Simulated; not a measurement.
For cubic ReO3, LDA (plane waves, PAW) gives:

```
Item                              Value
------------------------------  -------
equilibrium lattice constant a  3.723 Å
bulk modulus                    274 GPa
```

### Question
What does r²SCAN+SOC (plane waves, PAW) give for the same quantities?

### Answer

- lattice constant a: 3.746 Å (grows by 0.6 %)
- bulk modulus: 264 GPa (shrinks by 3.6 %)

For comparison: lattice constant a 3.750 Å (measured, 12 K, zero-point motion not removed; as tabulated in Božin et al. (2012), arXiv:1206.7116).

Changes are worked out from the printed values.

Unless a cell is named, each level is at its own relaxed cell (LDA 12.91, r²SCAN+SOC 13.14 Å³/atom).

Levels without +SOC leave out spin–orbit coupling, which shifts energies and cells of such heavy elements.

The crystal itself was run without spin with LDA; a magnetic state was not tried in these runs.

The program's density-functional and Hartree–Fock values are scalar-relativistic unless marked +SOC, with PAW data made under PBE.
